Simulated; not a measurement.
# BH (singlet): one geometry, many settings at distance B1–H2 = 2.338 Å

Aim: run BH (singlet) at one geometry under a spread of methods and options, and see what each costs and gives.

Computed with an electronic-structure code, Gaussian basis. Level: the settings change from run to run.

14 further runs of the same task are left out: 9 that didn't finish, 5 set aside as unsound or not needed.

### 1 The geometry

The geometry derives from a PBE0/def2-TZVP stationary point (not a proven minimum). One bond is set to the value named and the two fragments are kept rigid.

2 atoms, charge 0, spin multiplicity 1.

Atoms are counted from 1 here; the program's logs count them from 0.

No contacts short enough for the rule that draws bonds.

### 2 CASSCF(4,5)/def2-TZVP

in.yaml

```yaml
crystal:
  periodic: [false, false, false]
  atoms:
    - {symbol: B, position_ang: [0.000000, 0.000000, 0.000000]}
    - {symbol: H, position_ang: [0.000000, 0.000000, 2.338000]}
basis:
  gaussian: {orbitals: def2-TZVP, fitting: {mean_field: def2-universal-jkfit}}
correlation: {active_space: {window: {electrons: 4, orbitals: 5}, states: [{multiplicity: 1, weights: [1, 1, 1, 1]}, {multiplicity: 3, weights: [1]}]}}
```

On the command line:

```bash
dft run in.yaml --threads 1 --pin off --events-out ev --progress --plain --max-ram 2393MiB
```

Log:

```text
Functional definition: HF
  name "HF"
  cite "Fock, Z. Phys. 61, 126 (1930) doi:10.1007/BF01340294"
  parent pbe
  exchange = exact_x
  correlation = 0
93 factors; integrals over basis functions are off by at most 1.2e0 eV
mean field evaluation 1: about -679.1533 eV, gradient 1.1e1 eV
mean field evaluation 2: about -680.4753 eV, gradient 3.9e0 eV
mean field evaluation 4: about -680.5573 eV, gradient 1.7e-1 eV
mean field evaluation 8: about -674.1705 eV, gradient 5.2e0 eV
mean field evaluation 16: about -674.1705 eV, gradient 5.2e0 eV
mean field -680.55760861 eV, -25.0100308179 hartree, gradient 8.7e-7 eV, S^2 0.000000; 1 other end points of the search recorded, 0 dependent functions left out
reference -680.55760861 eV, -25.0100308179 hartree; 3, 3 occupied and 34, 34 virtual orbitals, 93 factors
state -682.74851720 eV, -25.0905452236 hartree
state -681.72422951 eV, -25.0529033451 hartree
state -681.71080514 eV, -25.0524100087 hartree
state -675.69454297 eV, -24.8313164520 hartree
state -681.91074178 eV, -25.0597575446 hartree
the orbitals are reached from those of the next higher spin: the first search ends at -680.73775730 eV, -25.0166511600 hartree
Total energy: -680.75776732 eV, -25.0173865148 hartree
```

Wall time 0.48 s (1 thread of Arm Neoverse V2, shared host).

From the report: 100 determinants; active occupations (of the averaged states) 1.77, 1.03, 0.62, 0.43, 0.14.

### 3 MRCISD+Q(relaxed)(2,4)/6-31G

in.yaml

```yaml
crystal:
  periodic: [false, false, false]
  atoms:
    - {symbol: B, position_ang: [0.000000, 0.000000, 0.000000]}
    - {symbol: H, position_ang: [0.000000, 0.000000, 2.338000]}
basis:
  gaussian: {orbitals: 6-31G}
correlation: {method: fic_mrcisd_q_relaxed, electrons: outside_noble_gas, active_space: {window: {electrons: 2, orbitals: 4}, states: [{multiplicity: 1, weights: [0.5, 1]}]}}
scf: {lower_state_search: light}
```

Same command.

Log (excerpt; [...] marks lines left out):

```text
Functional definition: HF
  name "HF"
  cite "Fock, Z. Phys. 61, 126 (1930) doi:10.1007/BF01340294"
  parent pbe
[...]
236 factors; integrals over basis functions are off by at most 6.8e-8 eV
[...]
mean field -680.16362234 eV, -24.9955520895 hartree, gradient 2.2e-6 eV, S^2 0.000000; 0 other end points of the search recorded, 0 dependent functions left out; unrestricted orbitals would lower it
reference -680.16362234 eV, -24.9955520895 hartree; 3, 3 occupied and 8, 8 virtual orbitals, 236 factors
state -681.63130802 eV, -25.0494885434 hartree
state -680.58268478 eV, -25.0109523500 hartree
contracted CI cycle   1: correlation 0.00000000 eV, 0.0000000000 hartree, residual 5.30e0 eV
contracted CI cycle   2: correlation -1.09048992 eV, -0.0400747654 hartree, residual 1.84e0 eV
contracted CI cycle   3: correlation -1.20863435 eV, -0.0444164930 hartree, residual 8.55e-1 eV
[...]
state -681.63130802 eV, -25.0494885434 hartree; corrected -682.94886588 eV, -25.0979079016 hartree
contracted CI cycle   1: correlation 0.00000000 eV, 0.0000000000 hartree, residual 5.16e0 eV
contracted CI cycle   2: correlation -1.04732651 eV, -0.0384885395 hartree, residual 1.73e0 eV
contracted CI cycle   3: correlation -1.14817785 eV, -0.0421947579 hartree, residual 5.63e-1 eV
contracted CI cycle   4: correlation -1.15878194 eV, -0.0425844510 hartree, residual 2.42e-1 eV
contracted CI cycle   5: correlation -1.16120815 eV, -0.0426736123 hartree, residual 1.08e-1 eV
contracted CI cycle   6: correlation -1.16163628 eV, -0.0426893459 hartree, residual 3.27e-2 eV
contracted CI cycle   7: correlation -1.16166631 eV, -0.0426904494 hartree, residual 5.30e-3 eV
contracted CI cycle   8: correlation -1.16166703 eV, -0.0426904758 hartree, residual 9.11e-4 eV
state -680.58268478 eV, -25.0109523500 hartree; corrected -681.81747828 eV, -25.0563301745 hartree
Total energy: -682.19460748 eV, -25.0701894168 hartree
```

It took 0.39 s on 1 thread of Arm Neoverse V2, shared host.

From the report: 10 determinants; active occupations (of the averaged states) 1.16, 0.67, 0.17, 0.00.

### 4 MRCISD+Q(4,4)/STO-3G

in.yaml

```yaml
crystal:
  periodic: [false, false, false]
  atoms:
    - {symbol: B, position_ang: [0.000000, 0.000000, 0.000000]}
    - {symbol: H, position_ang: [0.000000, 0.000000, 2.338000]}
basis:
  gaussian: {orbitals: STO-3G}
correlation: {method: fic_mrcisd_q, electrons: outside_noble_gas, active_space: {window: {electrons: 4, orbitals: 4}, states: [{multiplicity: 1, weights: [1, 1, 1, 1]}]}}
accuracy: high
```

The command is unchanged.

Log:

```text
Functional definition: HF
  name "HF"
  cite "Fock, Z. Phys. 61, 126 (1930) doi:10.1007/BF01340294"
  parent pbe
  exchange = exact_x
  correlation = 0
77 factors; integrals over basis functions are off by at most 5.9e-9 eV
mean field evaluation 1: about -664.1231 eV, gradient 1.4e1 eV
mean field evaluation 2: about -664.1376 eV, gradient 1.4e1 eV
mean field evaluation 4: about -667.7989 eV, gradient 1.2e0 eV
mean field evaluation 8: about -667.7989 eV, gradient 4.1e-4 eV
mean field evaluation 16: about -658.7882 eV, gradient 5.9e0 eV
mean field evaluation 32: about -660.4265 eV, gradient 2.4e-5 eV
mean field evaluation 64: about -660.4265 eV, gradient 8.7e-3 eV
mean field -667.79892798 eV, -24.5411579530 hartree, gradient 1.1e-8 eV, S^2 0.000000; 6 other end points of the search recorded, 0 dependent functions left out; unrestricted orbitals would lower it
[... 1 line left out ...]
state -670.03586936 eV, -24.6233640323 hartree
state -670.03586936 eV, -24.6233640323 hartree
state -665.39362443 eV, -24.4527646776 hartree
state -663.12359645 eV, -24.3693426882 hartree
contracted CI cycle   1: correlation 0.00000000 eV, 0.0000000000 hartree, residual 3.52e0 eV
contracted CI cycle   2: correlation -0.65234237 eV, -0.0239731398 hartree, residual 1.49e0 eV
contracted CI cycle   3: correlation -0.77154910 eV, -0.0283539065 hartree, residual 2.00e-1 eV
contracted CI cycle   4: correlation -0.77346320 eV, -0.0284242484 hartree, residual 4.47e-2 eV
contracted CI cycle   5: correlation -0.77352575 eV, -0.0284265471 hartree, residual 2.91e-3 eV
contracted CI cycle   6: correlation -0.77352622 eV, -0.0284265642 hartree, residual 4.65e-4 eV
contracted CI cycle   7: correlation -0.77352623 eV, -0.0284265647 hartree, residual 5.81e-5 eV
contracted CI cycle   8: correlation -0.77352623 eV, -0.0284265647 hartree, residual 1.16e-7 eV
contracted CI cycle   9: correlation -0.77352623 eV, -0.0284265647 hartree, residual 1.73e-8 eV
contracted CI cycle  10: correlation -0.77352623 eV, -0.0284265647 hartree, residual 1.91e-9 eV
contracted CI cycle   1: correlation 0.00000000 eV, 0.0000000000 hartree, residual 3.52e0 eV
contracted CI cycle   2: correlation -0.65234237 eV, -0.0239731398 hartree, residual 1.49e0 eV
contracted CI cycle   3: correlation -0.77154910 eV, -0.0283539065 hartree, residual 2.00e-1 eV
contracted CI cycle   4: correlation -0.77346320 eV, -0.0284242484 hartree, residual 4.47e-2 eV
contracted CI cycle   5: correlation -0.77352575 eV, -0.0284265471 hartree, residual 2.91e-3 eV
contracted CI cycle   6: correlation -0.77352622 eV, -0.0284265642 hartree, residual 4.65e-4 eV
contracted CI cycle   7: correlation -0.77352623 eV, -0.0284265647 hartree, residual 5.81e-5 eV
contracted CI cycle   8: correlation -0.77352623 eV, -0.0284265647 hartree, residual 1.16e-7 eV
contracted CI cycle   9: correlation -0.77352623 eV, -0.0284265647 hartree, residual 1.73e-8 eV
contracted CI cycle  10: correlation -0.77352623 eV, -0.0284265647 hartree, residual 1.91e-9 eV
state -670.03586936 eV, -24.6233640323 hartree; corrected -670.84731448 eV, -24.6531840906 hartree
state -670.03586936 eV, -24.6233640323 hartree; corrected -670.84731448 eV, -24.6531840906 hartree
contracted CI cycle   1: correlation 0.00000000 eV, 0.0000000000 hartree, residual 5.36e0 eV
contracted CI cycle   2: correlation 3.61174356 eV, 0.1327291277 hartree, residual 3.01e0 eV
contracted CI cycle   3: correlation 3.13485916 eV, 0.1152039492 hartree, residual 1.14e0 eV
contracted CI cycle   4: correlation 3.06910758 eV, 0.1127876232 hartree, residual 5.20e-1 eV
contracted CI cycle   5: correlation 3.06336159 eV, 0.1125764621 hartree, residual 4.06e-1 eV
contracted CI cycle   6: correlation 3.05478939 eV, 0.1122614394 hartree, residual 2.83e-1 eV
contracted CI cycle   7: correlation 3.04962322 eV, 0.1120715864 hartree, residual 1.21e-1 eV
contracted CI cycle   8: correlation 3.04916266 eV, 0.1120546611 hartree, residual 8.61e-2 eV
contracted CI cycle   9: correlation 3.04879642 eV, 0.1120412020 hartree, residual 6.51e-2 eV
[... 302 lines left out ...]
contracted CI cycle   5: correlation -0.31373780 eV, -0.0115296514 hartree, residual 5.53e-15 eV
contracted CI cycle   6: correlation -0.31373780 eV, -0.0115296514 hartree, residual 1.83e-15 eV
state -663.12359645 eV, -24.3693426882 hartree; corrected -663.44216766 eV, -24.3810499643 hartree
state -671.19922008 eV, -24.6661163829 hartree
state -670.31198672 eV, -24.6335111582 hartree
state -663.33775566 eV, -24.3772128940 hartree
state -663.31672481 eV, -24.3764400244 hartree
contracted CI cycle   1: correlation 0.00000000 eV, 0.0000000000 hartree, residual 2.82e0 eV
contracted CI cycle   2: correlation -0.48396208 eV, -0.0177852785 hartree, residual 4.27e-1 eV
contracted CI cycle   3: correlation -0.49018455 eV, -0.0180139498 hartree, residual 1.58e-1 eV
contracted CI cycle   4: correlation -0.49118318 eV, -0.0180506489 hartree, residual 3.29e-2 eV
contracted CI cycle   5: correlation -0.49127016 eV, -0.0180538453 hartree, residual 9.13e-3 eV
contracted CI cycle   6: correlation -0.49127339 eV, -0.0180539641 hartree, residual 1.69e-3 eV
contracted CI cycle   7: correlation -0.49127350 eV, -0.0180539681 hartree, residual 1.17e-4 eV
contracted CI cycle   8: correlation -0.49127350 eV, -0.0180539681 hartree, residual 2.17e-7 eV
contracted CI cycle   9: correlation -0.49127350 eV, -0.0180539681 hartree, residual 5.52e-8 eV
state -671.19922008 eV, -24.6661163829 hartree; corrected -671.70551359 eV, -24.6847223260 hartree
contracted CI cycle   1: correlation 0.00000000 eV, 0.0000000000 hartree, residual 2.84e0 eV
contracted CI cycle   2: correlation -0.49477042 eV, -0.0181824775 hartree, residual 2.15e-1 eV
contracted CI cycle   3: correlation -0.49610274 eV, -0.0182314394 hartree, residual 4.72e-3 eV
contracted CI cycle   4: correlation -0.49610349 eV, -0.0182314668 hartree, residual 1.72e-15 eV
contracted CI cycle   5: correlation -0.49610349 eV, -0.0182314668 hartree, residual 2.28e-14 eV
contracted CI cycle   6: correlation -0.49610349 eV, -0.0182314668 hartree, residual 2.44e-15 eV
state -670.31198672 eV, -24.6335111582 hartree; corrected -670.82325972 eV, -24.6523000945 hartree
contracted CI cycle   1: correlation 0.00000000 eV, 0.0000000000 hartree, residual 4.92e-1 eV
contracted CI cycle   2: correlation -0.01055477 eV, -0.0003878806 hartree, residual 1.67e-1 eV
contracted CI cycle   3: correlation -0.01321304 eV, -0.0004855704 hartree, residual 2.55e-3 eV
contracted CI cycle   4: correlation -0.01321334 eV, -0.0004855811 hartree, residual 1.99e-15 eV
contracted CI cycle   5: correlation -0.01321334 eV, -0.0004855811 hartree, residual 1.73e-15 eV
contracted CI cycle   6: correlation -0.01321334 eV, -0.0004855811 hartree, residual 4.12e-15 eV
contracted CI cycle   7: correlation -0.01321334 eV, -0.0004855811 hartree, residual 3.33e-15 eV
state -663.33775566 eV, -24.3772128940 hartree; corrected -663.35098205 eV, -24.3776989548 hartree
contracted CI cycle   1: correlation 0.00000000 eV, 0.0000000000 hartree, residual 5.83e-1 eV
contracted CI cycle   2: correlation -0.01604998 eV, -0.0005898258 hartree, residual 2.38e-1 eV
contracted CI cycle   3: correlation -0.02073675 eV, -0.0007620616 hartree, residual 1.12e-1 eV
contracted CI cycle   4: correlation -0.02605224 eV, -0.0009574023 hartree, residual 1.44e-1 eV
contracted CI cycle   5: correlation -0.02883678 eV, -0.0010597322 hartree, residual 1.45e-1 eV
contracted CI cycle   6: correlation -0.02996354 eV, -0.0011011397 hartree, residual 1.57e-2 eV
contracted CI cycle   7: correlation -0.02997495 eV, -0.0011015590 hartree, residual 2.09e-3 eV
contracted CI cycle   8: correlation -0.02997532 eV, -0.0011015727 hartree, residual 2.95e-5 eV
contracted CI cycle   9: correlation -0.02997532 eV, -0.0011015727 hartree, residual 1.26e-5 eV
contracted CI cycle  10: correlation -0.02997532 eV, -0.0011015727 hartree, residual 5.56e-6 eV
contracted CI cycle  11: correlation -0.02997532 eV, -0.0011015727 hartree, residual 1.85e-6 eV
contracted CI cycle  12: correlation -0.02997532 eV, -0.0011015727 hartree, residual 3.18e-8 eV
state -663.31672481 eV, -24.3764400244 hartree; corrected -663.34721609 eV, -24.3775605583 hartree
state -671.19922008 eV, -24.6661163829 hartree; corrected -671.70551359 eV, -24.6847223260 hartree
state -670.31198672 eV, -24.6335111582 hartree; corrected -670.82325972 eV, -24.6523000945 hartree
state -663.33775566 eV, -24.3772128940 hartree; corrected -663.35098205 eV, -24.3776989548 hartree
state -663.31672481 eV, -24.3764400244 hartree; corrected -663.34721609 eV, -24.3775605583 hartree
the orbitals are reached from a further start. From the first start the search ends at -667.14719066 eV, -24.5172070480 hartree
WARN: the results are in doubt because another end's mean lies 0.106 eV lower, and its corrected mean 1.401 eV higher
Total energy: -667.30674286 eV, -24.5230704834 hartree
In doubt: another end's mean lies 0.106 eV lower, and its corrected mean 1.401 eV higher
```

Wall time 0.51 s (1 thread of Arm Neoverse V2, shared host).

From the report: 18 determinants; active occupations (of the averaged states) 1.58, 1.05, 0.81, 0.55. Mind the lines of doubt at the end of the log.

[end of part 1 of 2]
